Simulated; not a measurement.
# C₂H₇P: single points with varied inputs, part 2 of 2

Gaussian basis; the settings change from run to run. Earlier steps stand in the parts before.

### Step 7. CAM-B3LYP/ANO-RCC-VTZP

Options: a point charge of 2.00 e beside it, D3(BJ) dispersion.

The input, in.yaml:

```yaml
crystal:
  periodic: [false, false, false]
  atoms:
    - {symbol: C, position_ang: [-0.939656, 0.562791, -0.911871]}
    - {symbol: P, position_ang: [0.642843, 0.851782, -0.011073]}
    - {symbol: C, position_ang: [0.649685, -0.610389, 1.111989]}
    - {symbol: H, position_ang: [-1.044383, -0.461530, -1.275090]}
    - {symbol: H, position_ang: [-1.004829, 1.249696, -1.757865]}
    - {symbol: H, position_ang: [-1.772500, 0.785693, -0.241162]}
    - {symbol: H, position_ang: [1.509418, 0.315464, -1.002477]}
    - {symbol: H, position_ang: [-0.092613, -0.454283, 1.897984]}
    - {symbol: H, position_ang: [1.626402, -0.692572, 1.592679]}
    - {symbol: H, position_ang: [0.425631, -1.546651, 0.596875]}
basis:
  gaussian: {orbitals: ANO-RCC-VTZP, point_charges: [{charge: 2.00, position_ang: [4.815, 0.214, 0.205]}]}
hamiltonian: {xc: {name: CAM-B3LYP}, dispersion: d3bj}
output: {forces: true}
```

Started as:

```bash
$ dft run in.yaml --threads 4 --pin off --events-out ev --progress --plain --max-ram 10444MiB
```

What it wrote, cut to the lines that bear on the results:

```text
Functional definition: CAM-B3LYP
  name "CAM-B3LYP"
  cite "Yanai, Tew & Handy, Chem. Phys. Lett. 393, 51 (2004) doi:10.1016/j.cplett.2004.06.011"
  cite "Iikura, Tsuneda, Yanai & Hirao, J. Chem. Phys. 115, 3540 (2001) doi:10.1063/1.1383587"
  cite "Becke, Phys. Rev. A 38, 3098 (1988) doi:10.1103/PhysRevA.38.3098"
  cite "Lee, Yang & Parr, Phys. Rev. B 37, 785 (1988) doi:10.1103/PhysRevB.37.785"
  cite "Vosko, Wilk & Nusair, Can. J. Phys. 58, 1200 (1980) doi:10.1139/p80-159"
[...]
  # Exact exchange under (alpha + beta erf(omega r))/r, Becke's under what is left of 1/r.
[...]
1176 factors; their error is unknown
407 factors; integrals over basis functions are off by at most 1.5e-5 eV
[...]
mean field -11501.25810265 eV, -422.6634394397 hartree, gradient 4.8e-6 eV, S^2 0.000000; 0 other end points of the search recorded, 0 dependent functions left out
[...]
Relativity: scalar
Atom 0 at    -0.939656     0.562791    -0.911871 Å, force    -0.004368     0.217129    -0.234809 eV/Å
Atom 1 at     0.642843     0.851782    -0.011073 Å, force    -0.166554     0.038568     0.186868 eV/Å
Atom 2 at     0.649685    -0.610389     1.111989 Å, force    -0.002133    -0.152088    -0.198282 eV/Å
Atom 3 at    -1.044383    -0.461530    -1.275090 Å, force     0.124763     0.142576     0.104573 eV/Å
Atom 4 at    -1.004829     1.249696    -1.757865 Å, force    -0.026404    -0.078242     0.114434 eV/Å
Atom 5 at    -1.772500     0.785693    -0.241162 Å, force     0.176574     0.027501    -0.000474 eV/Å
Atom 6 at     1.509418     0.315464    -1.002477 Å, force     0.299772    -0.355357    -0.225543 eV/Å
Atom 7 at    -0.092613    -0.454283     1.897984 Å, force     0.183141    -0.029870    -0.038923 eV/Å
Atom 8 at     1.626402    -0.692572     1.592679 Å, force     0.057031    -0.077869     0.234432 eV/Å
Atom 9 at     0.425631    -1.546651     0.596875 Å, force    -0.010208     0.107938     0.104898 eV/Å
Dipole moment:    -0.973023    -0.239494    -0.094150 e Å
```

It took 7 s on 4 threads of Arm Neoverse V1, shared host; peak memory 0.65 GiB.

Largest force 0.517 eV/Å, dipole 4.83 D.

### Step 8. CAM-B3LYP/aug-cc-pVDZ

This run has atoms shaken by 0.03 Å, the search for lower states set to light.

The input, in.yaml:

```yaml
crystal:
  periodic: [false, false, false]
  atoms:
    - {symbol: C, position_ang: [-0.934407, 0.590420, -0.898807]}
    - {symbol: P, position_ang: [0.637874, 0.858860, -0.062050]}
    - {symbol: C, position_ang: [0.665730, -0.636517, 1.114018]}
    - {symbol: H, position_ang: [-1.036376, -0.477139, -1.269746]}
    - {symbol: H, position_ang: [-0.935900, 1.214192, -1.757618]}
    - {symbol: H, position_ang: [-1.768142, 0.754725, -0.211301]}
    - {symbol: H, position_ang: [1.549347, 0.308098, -0.995483]}
    - {symbol: H, position_ang: [-0.094512, -0.476028, 1.849616]}
    - {symbol: H, position_ang: [1.638125, -0.772047, 1.625995]}
    - {symbol: H, position_ang: [0.381681, -1.453994, 0.629511]}
basis:
  gaussian: {orbitals: aug-cc-pVDZ}
hamiltonian: {xc: {name: CAM-B3LYP}}
scf: {lower_state_search: light}
output: {forces: true}
```

Launched as before.

What it wrote, cut to the lines that bear on the results:

```text
Functional definition: CAM-B3LYP
  name "CAM-B3LYP"
  cite "Yanai, Tew & Handy, Chem. Phys. Lett. 393, 51 (2004) doi:10.1016/j.cplett.2004.06.011"
  cite "Iikura, Tsuneda, Yanai & Hirao, J. Chem. Phys. 115, 3540 (2001) doi:10.1063/1.1383587"
  cite "Becke, Phys. Rev. A 38, 3098 (1988) doi:10.1103/PhysRevA.38.3098"
  cite "Lee, Yang & Parr, Phys. Rev. B 37, 785 (1988) doi:10.1103/PhysRevB.37.785"
  cite "Vosko, Wilk & Nusair, Can. J. Phys. 58, 1200 (1980) doi:10.1139/p80-159"
[...]
  # Exact exchange under (alpha + beta erf(omega r))/r, Becke's under what is left of 1/r.
[...]
1341 factors; integrals over basis functions are off by at most 9.5e-4 eV
665 factors; integrals over basis functions are off by at most 7.8e-6 eV
[...]
mean field -11475.43728873 eV, -421.7145420300 hartree, gradient 3.2e-5 eV, S^2 0.000000; 0 other end points of the search recorded, 0 dependent functions left out
[...]
Atom 0 at    -0.934407     0.590420    -0.898807 Å, force    -0.388460    -2.611919    -0.125649 eV/Å
Atom 1 at     0.637874     0.858860    -0.062050 Å, force     1.200065    -0.030388     1.653722 eV/Å
Atom 2 at     0.665730    -0.636517     1.114018 Å, force     1.626945     4.070640     1.422988 eV/Å
Atom 3 at    -1.036376    -0.477139    -1.269746 Å, force     0.040034     0.947003     0.306668 eV/Å
Atom 4 at    -0.935900     1.214192    -1.757618 Å, force    -0.486563     0.938046    -0.908562 eV/Å
Atom 5 at    -1.768142     0.754725    -0.211301 Å, force    -0.087336     0.389193    -0.110844 eV/Å
Atom 6 at     1.549347     0.308098    -0.995483 Å, force    -0.022641    -0.105866    -0.397386 eV/Å
Atom 7 at    -0.094512    -0.476028     1.849616 Å, force    -0.558174     0.358501     0.917607 eV/Å
Atom 8 at     1.638125    -0.772047     1.625995 Å, force    -0.339196     0.132251    -0.289793 eV/Å
Atom 9 at     0.381681    -1.453994     0.629511 Å, force    -0.984674    -4.087460    -2.468751 eV/Å
Dipole moment:    -0.156508    -0.247910    -0.073474 e Å
```

Run time: 2.2 s. Hardware: 4 threads of Arm Neoverse V1, shared host; peak memory 0.37 GiB.

Largest force 4.876 eV/Å, dipole 1.45 D.

### Step 9. LC-wPBE/6-31G*

This run has atoms shaken by 0.08 Å.

The input, in.yaml:

```yaml
crystal:
  periodic: [false, false, false]
  atoms:
    - {symbol: C, position_ang: [-0.756503, 0.441567, -0.773967]}
    - {symbol: P, position_ang: [0.747594, 0.895643, -0.008641]}
    - {symbol: C, position_ang: [0.703408, -0.568376, 1.111812]}
    - {symbol: H, position_ang: [-1.163378, -0.501185, -1.245977]}
    - {symbol: H, position_ang: [-1.016036, 1.313566, -1.791399]}
    - {symbol: H, position_ang: [-1.710010, 0.728871, -0.326788]}
    - {symbol: H, position_ang: [1.623278, 0.262418, -0.951574]}
    - {symbol: H, position_ang: [0.002331, -0.341487, 2.001388]}
    - {symbol: H, position_ang: [1.610835, -0.798073, 1.588875]}
    - {symbol: H, position_ang: [0.398074, -1.680678, 0.528798]}
basis:
  gaussian: {orbitals: "6-31G*"}
hamiltonian: {xc: {name: LC-wPBE}}
```

Launched as before.

What it wrote, cut to the lines that bear on the results:

```text
Functional definition: LC-wPBE
  name "LC-wPBE"
  cite "Vydrov & Scuseria, J. Chem. Phys. 125, 234109 (2006) doi:10.1063/1.2409292"
  cite "Heyd & Scuseria, J. Chem. Phys. 120, 7274 (2004) doi:10.1063/1.1668634"
  cite "Ernzerhof & Perdew, J. Chem. Phys. 109, 3313 (1998) doi:10.1063/1.476928"
  cite "Perdew, Burke & Ernzerhof, Phys. Rev. Lett. 77, 3865 (1996) doi:10.1103/PhysRevLett.77.3865"
  parent pbe
[...]
860 factors; their error is unknown
273 factors; integrals over basis functions are off by at most 1.8e-5 eV
[...]
mean field -11470.35421051 eV, -421.5277423511 hartree, gradient 2.4e-5 eV, S^2 0.000000; 0 other end points of the search recorded, 0 dependent functions left out
reference -11470.35421052 eV, -421.5277423512 hartree; 17, 17 occupied and 46, 46 virtual orbitals, 860 factors
Total energy: -11470.35421052 eV, -421.5277423512 hartree
```

Run time: 0.6 s. Hardware: 4 threads of Arm Neoverse V1, shared host.

### Step 10. B97/def2-TZVP

Set apart from the defaults: coordinates scaled by 1.05.

The input, in.yaml:

```yaml
crystal:
  periodic: [false, false, false]
  atoms:
    - {symbol: C, position_ang: [-0.986639, 0.590930, -0.957464]}
    - {symbol: P, position_ang: [0.674986, 0.894371, -0.011626]}
    - {symbol: C, position_ang: [0.682169, -0.640908, 1.167588]}
    - {symbol: H, position_ang: [-1.096602, -0.484606, -1.338845]}
    - {symbol: H, position_ang: [-1.055071, 1.312180, -1.845758]}
    - {symbol: H, position_ang: [-1.861125, 0.824978, -0.253220]}
    - {symbol: H, position_ang: [1.584889, 0.331237, -1.052600]}
    - {symbol: H, position_ang: [-0.097244, -0.476998, 1.992883]}
    - {symbol: H, position_ang: [1.707722, -0.727200, 1.672312]}
    - {symbol: H, position_ang: [0.446913, -1.623984, 0.626719]}
basis:
  gaussian: {orbitals: def2-TZVP}
hamiltonian: {xc: {name: B97}}
```

Launched as before.

What it wrote, cut to the lines that bear on the results:

```text
Functional definition: B97
  name "B97"
  cite "Becke, J. Chem. Phys. 107, 8554 (1997) doi:10.1063/1.475007"
[...]
      + integral(e_c_pw_opposite_spin*poly(b97_u_opposite, cos0, cos1, cos2))
950 factors; their error is unknown
[...]
mean field -11475.89405544 eV, -421.7313278972 hartree, gradient 7.1e-5 eV, S^2 0.000000; 0 other end points of the search recorded, 0 dependent functions left out
reference -11475.89408035 eV, -421.7313288124 hartree; 17, 17 occupied and 124, 124 virtual orbitals, 950 factors
Total energy: -11475.89408035 eV, -421.7313288124 hartree
```

It took 2.2 s on 4 threads of Arm Neoverse V1, shared host; peak memory 0.29 GiB.

### Step 11. All runs side by side

```csv
level,charge,multiplicity,geometry,functions,energy (eV),time
BLYP/def2-SVP,0,1,relaxed,81,-11470.583,0.75 s
SPW92/aug-cc-pVDZ,0,1,relaxed,136,-11421.122,0.7 s
PBE0-DH/STO-3G,0,1,relaxed,26,-11339.456,1.1 s
PBE0-DH/6-31G,0,3,shaken,45,-11458.986,1.9 s
B97/def2-SVPD,1,2,shaken,120,-11453.468,5.5 s
CAM-B3LYP/ANO-RCC-VTZP,0,1,"relaxed, point charge",192,-11501.396,7 s
CAM-B3LYP/aug-cc-pVDZ,0,1,shaken,136,-11475.437,2.2 s
LC-wPBE/6-31G*,0,1,shaken,63,-11470.354,0.6 s
B97/def2-TZVP,0,1,scaled,141,-11475.894,2.2 s
```

### Step 12. Results

This closing draws on all 2 parts.

| quantity | value |
| --- | --- |
| runs | 9 |
| quickest | LC-wPBE/6-31G*, 0.6 s |
| slowest | CAM-B3LYP/ANO-RCC-VTZP, 7 s |
| spread of total energies, same state and geometry | 131.1 eV |
| dipole, same state and geometry | 0.65 to 1.18 D |

Run time spans a factor of 12, from LC-wPBE/6-31G* to CAM-B3LYP/ANO-RCC-VTZP. The jobs differ in tasks and options as well as level. The totals spread over 131 eV; they can't be compared across methods or bases. At the PBE0-D4/def2-TZVP geometry and in the same state, runs without warnings or point charges leave forces up to 1.02 eV/Å (BLYP/def2-SVP), against 4.9 eV/Å where the atoms were moved.
